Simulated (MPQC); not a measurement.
**C4H5N (pyrrole) at UB3LYP5/STO-6G**

What is the energy change on altering one bond length of C4H5N (pyrrole) at UB3LYP5/STO-6G? 

The calculation is run with MPQC 2.3.1.

4 further runs of the same task are left out: 4 set aside as unsound or not needed.

**What is known from experiment.**

Electron energy loss spectroscopy of the gas, at a resolution of 18 meV, places the N-H stretch $\nu_1$, the stiffest mode, at 437 meV and the N-H out-of-plane bend $\nu_{16}$, the softest, at 59 meV [2]. The C-H out-of-plane bends $\nu_{11}$, $\nu_{13}$ and $\nu_{14}$ form a group centred near 89 meV [2], a value for the unresolved group and not for a separately resolved mode. The stretch is an anharmonic fundamental, and a harmonic calculation should come out higher by roughly 20 meV.

Excitation curves of the vibrations in the same experiment show temporary anion resonances centred at about 2.45 eV, assigned to $\pi_1^*(b_1)$, and 3.5 eV, assigned to $\pi_2^*(a_2)$ [2]. These are electron attachment energies above the vacuum level; they lie in the continuum and are not to be equated with virtual orbital energies.

The positron binding energy is $165 \pm 10$ meV, from energy-resolved annihilation in the gas, where binding shifts the C-H stretch resonance down to a peak near 0.2 eV [1]. Significant annihilation also occurs over a broad range without fundamental modes, which makes the fit less certain [1].

Sources

[1] "Positron annihilation and binding in aromatic and other ring molecules" (2023, arXiv:2312.02779)
[2] "Coupling of distant parts of pyrrole molecule through virtual and resonant states" (2022, arXiv:2208.13539)

This is context; the session makes no direct comparison.

### 1 The molecule

The species is C4H5N (10 atoms), meant as a singlet with charge 0. SMILES: `c1cc[nH]c1`. Geometry: relaxed at PBE0-D4/def2-TZVP.

Bond lengths: C1–C2 1.417 Å, C2–C3 1.371 Å, C3–N4 1.363 Å, C1–C5 1.371 Å, N4–C5 1.363 Å, C1–H6 1.079 Å, C2–H7 1.079 Å, C3–H8 1.078 Å, N4–H9 1.003 Å, C5–H10 1.078 Å. Some angles: C1–C2–C3 107.3°, C2–C1–C5 107.3°, C2–C3–N4 107.7°, C3–N4–C5 110.0°, C1–C5–N4 107.7°, C1–C2–H7 126.9°, C3–C2–H7 125.7°, C2–C1–H6 126.9°, C5–C1–H6 125.7°, C2–C3–H8 131.0°.

### 2 Energy and gradient at UB3LYP5/STO-6G

Contents of run.in:

```
molecule<Molecule>: (
  symmetry = c1
  unit = angstrom
  { atoms geometry } = {
    C  [ 0.384600       0.594100      -0.956400 ]
    C  [ 0.750200      -0.724400      -0.589800 ]
    C  [ 0.090300      -1.022300       0.574600 ]
    N  [ -0.655400       0.066100       0.918400 ]
    C  [ -0.486100       1.056300      -0.003400 ]
    H  [ 0.721300       1.143400      -1.821400 ]
    H  [ 1.421500      -1.381800      -1.119400 ]
    H  [ 0.092400      -1.914300       1.179700 ]
    H  [ -1.241900       0.129000       1.729700 ]
    H  [ -0.993800       2.002600       0.090700 ]
  }
)
basis<GaussianBasisSet>: (
  name = "STO-6G"
  molecule = $:molecule
  puream = no
)
mpqc: (
  checkpoint = no
  savestate = no
  restart = no
  do_energy = yes
  do_gradient = yes
  optimize = no
  mole<UKS>: (
    molecule = $:molecule
    basis = $:basis
    total_charge = 0
    multiplicity = 1
    memory = 1000000000
    print_evals = yes
    print_npa = yes
    maxiter = 60
    functional<SumDenFunctional>: (
      a0 = 0.2
      coefs = [ 0.8 0.72 0.19 0.81 ]
      funcs: [ <SlaterXFunctional>: () <Becke88XFunctional>: () <VWN5LCFunctional>: () <LYPCFunctional>: () ]
    )
    integrator<RadialAngularIntegrator>: ( grid = xfine )
    guess_wavefunction<UHF>: (
      molecule = $:molecule
      total_charge = 0
      multiplicity = 1
      memory = 1000000000
      value_accuracy = 1e-3
      basis<GaussianBasisSet>: (
        name = "MINI (Huzinaga)"
        molecule = $:molecule
      )
    )
  )
)
```

Started as:

```sh
mpqc -o run.out run.in
```

The log of the run:

```text
MPQC: Massively Parallel Quantum Chemistry
[...]
  Integrated electron density error = -0.001418874848
  iter     1 energy = -197.3767484393 delta = 6.59352e-01
  Integrated electron density error = -0.000160876796
  iter     2 energy = -208.9475036751 delta = 5.28520e-01
[...]
  Integrated electron density error = -0.000000355123
  iter    24 energy = -209.4490046660 delta = 1.06798e-07
  Integrated electron density error = -0.000000355126
  iter    25 energy = -209.4490046666 delta = 6.29305e-08
  Integrated electron density error = -0.000000355127
  iter    26 energy = -209.4490046675 delta = 1.80169e-08
[...]
  <S^2>      = -0.000000
  total scf energy = -209.4490046675
[...]
  Integrated electron density error = -0.000000352054
  Total Gradient:
[...]
Value of the MolecularEnergy: -209.4490046675
  Gradient of the MolecularEnergy:
      1   -0.0052480610
      2   -0.0056896515
      3    0.0115263334
      4   -0.0088120016
      5    0.0071827566
      6    0.0079295356
      7   -0.0168009121
      8    0.0341722527
      9    0.0011902274
     10    0.0086114851
     11   -0.0009133359
     12   -0.0119326414
[...]
        symmetry = c1
[...]
        nbasis = 30
[...]
      nalpha = 18
      nbeta = 18
[...]
```

Run time: 92 s. Hardware: 1 thread of Arm Neoverse N1, shared host; peak memory 0.08 GiB.

### 3 The distorted shape at the same level

Contents of mol.in:

```
% C4H5N
molecule<Molecule>: (
   symmetry = c1
   unit = angstrom
   { atoms geometry } = {
      C  [ 0.367766       0.566637      -0.913152 ]
      C  [ 0.733366      -0.751863      -0.546552 ]
      C  [ 0.073466      -1.049763       0.617848 ]
      N  [ -0.672234       0.038637       0.961648 ]
      C  [ -0.502934       1.028837       0.039848 ]
      H  [ 0.721300       1.143400      -1.821400 ]
      H  [ 1.404666      -1.409263      -1.076152 ]
      H  [ 0.075566      -1.941763       1.222948 ]
      H  [ -1.258734       0.101537       1.772948 ]
      H  [ -1.010634       1.975137       0.133948 ]
   }
)
basis<GaussianBasisSet>: (
   name = "STO-6G"
   molecule = $:molecule
   puream = no
)
mpqc: (
   checkpoint = no
   savestate = no
   restart = no
   do_energy = yes
   do_gradient = yes
   optimize = no
   mole<UKS>: (
      molecule = $:molecule
      basis = $:basis
      total_charge = 0
      multiplicity = 1
      memory = 1000000000
      print_evals = yes
      print_npa = yes
      maxiter = 60
      functional<SumDenFunctional>: (
         a0 = 0.2
         coefs = [ 0.8 0.72 0.19 0.81 ]
         funcs: [ <SlaterXFunctional>: () <Becke88XFunctional>: () <VWN5LCFunctional>: () <LYPCFunctional>: () ]
      )
      integrator<RadialAngularIntegrator>: ( grid = xfine )
      guess_wavefunction<UHF>: (
         molecule = $:molecule
         total_charge = 0
         multiplicity = 1
         memory = 1000000000
         value_accuracy = 1e-3
         basis<GaussianBasisSet>: (
            name = "MINI (Huzinaga)"
            molecule = $:molecule
         )
      )
   )
)
```

Started as:

```sh
mpqc mol.in > mol.out
```

The log of the run:

```text
MPQC: Massively Parallel Quantum Chemistry
[...]
  Integrated electron density error = -0.001366139536
  iter     1 energy = -197.4418283860 delta = 6.55554e-01
  Integrated electron density error = -0.000092829673
  iter     2 energy = -208.9379788914 delta = 5.24228e-01
[...]
  Integrated electron density error = -0.000000344592
  iter    24 energy = -209.4477406771 delta = 8.45885e-08
  Integrated electron density error = -0.000000344592
  iter    25 energy = -209.4477406786 delta = 5.34366e-08
  Integrated electron density error = -0.000000344593
  iter    26 energy = -209.4477406788 delta = 1.51055e-08
[...]
  <S^2>      = -0.000000
  total scf energy = -209.4477406788
[...]
  Integrated electron density error = -0.000000341245
  Total Gradient:
[...]
Value of the MolecularEnergy: -209.4477406788
  Gradient of the MolecularEnergy:
      1   -0.0176851523
      2   -0.0255971251
      3    0.0432170610
      4   -0.0095345018
      5    0.0077198239
      6    0.0086156630
      7   -0.0166334955
      8    0.0339967887
      9    0.0010659921
     10    0.0085367978
     11   -0.0005622088
     12   -0.0120632915
[...]
        symmetry = c1
[...]
        nbasis = 30
[...]
      nalpha = 18
      nbeta = 18
[...]
```

It took 92 s on 1 thread of Arm Neoverse N1, shared host; peak memory 0.08 GiB.

### 4 Results

At UB3LYP5/STO-6G:

| quantity | value |
| --- | --- |
| first shape: total energy | -209.44900 Eh |
| first shape: largest force on an atom | 2.011 eV/Å |
| distorted shape: total energy | -209.44774 Eh |
| distorted shape: largest force on an atom | 2.738 eV/Å |
| energy change with the C1–H6 bond stretched from 1.079 to 1.133 Å | 0.034 eV |

**Reading.** With the C1–H6 bond stretched from 1.079 to 1.133 Å the energy rises by 0.03 eV (0.8 kcal/mol). The first shape isn't relaxed at this level, so the change isn't measured from a minimum. The minimal basis adds a large error of its own. The largest force (first shape) is 2.01 eV/Å: the shape isn't a stationary point for this species at this level.
